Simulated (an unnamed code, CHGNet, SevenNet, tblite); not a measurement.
## Ladder of methods for the elastic constant C12 of rock-salt PbTe

Reference value: 7 GPa (measured, temperature not stated, not corrected to a static lattice; as tabulated in Oses et al. (2018), arXiv:1811.08464).

```json
[
 {"level (code)": "GFN1-xTB (tblite)", "value (GPa)": "-16.0", "cell (Å³/atom)": "30.47", "difference (%)": "-329"},
 {"level (code)": "CHGNet-r²SCAN", "value (GPa)": "26.9", "cell (Å³/atom)": "34.99", "difference (%)": "+284"},
 {"level (code)": "SevenNet-l3i5", "value (GPa)": "9.10", "cell (Å³/atom)": "35.41", "difference (%)": "+30"},
 {"level (code)": "LDA (unnamed code)", "value (GPa)": "4.48", "cell (Å³/atom)": "32.46", "difference (%)": "-36"},
 {"level (code)": "PBE (unnamed code)", "value (GPa)": "5.65", "cell (Å³/atom)": "35.44", "difference (%)": "-19.3"},
 {"level (code)": "PBE+SOC (unnamed code)", "value (GPa)": "6.62", "cell (Å³/atom)": "35.33", "difference (%)": "-5.4"},
 {"level (code)": "PBEsol (unnamed code)", "value (GPa)": "4.37", "cell (Å³/atom)": "33.43", "difference (%)": "-38"},
 {"level (code)": "PBEsol+SOC (unnamed code)", "value (GPa)": "5.83", "cell (Å³/atom)": "33.24", "difference (%)": "-16.7"},
 {"level (code)": "r²SCAN (unnamed code)", "value (GPa)": "6.07", "cell (Å³/atom)": "34.88", "difference (%)": "-13.3"},
 {"level (code)": "B3LYP (VWN-RPA form) (unnamed code)", "value (GPa)": "8.13", "cell (Å³/atom)": "36.98", "difference (%)": "+16.1"},
 {"level (code)": "HSE06 (unnamed code)", "value (GPa)": "5.73", "cell (Å³/atom)": "34.61", "difference (%)": "-18.1"},
 {"level (code)": "PBE0 (unnamed code)", "value (GPa)": "6.07", "cell (Å³/atom)": "34.65", "difference (%)": "-13.3"}
]
```

The reference's temperature isn't stated, so close values are not ranked against it. Far off whatever the temperature: GFN1-xTB (-329 %, with the wrong sign) and CHGNet-r²SCAN (+284 %). C12 of PbTe is small and falls on cooling, unlike most elastic constants, so the low values of PBEsol (-38 %) and LDA (-36 %) can't be called misses of these levels from this reference.

The reference isn't brought to a static lattice, while the calculations are for one, so the differences are not the levels' errors alone.  Density-functional levels without +SOC have no spin–orbit coupling. GFN1-xTB: the method was fitted mainly to molecules. GFN1-xTB: the run uses a supercell at the zone centre in place of a k mesh. PBE+SOC: the gap is very small or closed at this level, and the run used a Fermi–Dirac smearing of 0.05 eV, which can affect the response. Each level is taken at its own relaxed cell. Cutoffs and k meshes differ between the levels. The unnamed code's density-functional and Hartree–Fock values are scalar-relativistic unless marked +SOC, with PAW data made under PBE.

Machine-learned potentials (CHGNet-r²SCAN, SevenNet-l3i5) are trained on DFT data: a solid inside that data is no test of them.

Differences are worked out from the printed values.

The unnamed code is a program for electronic structure.
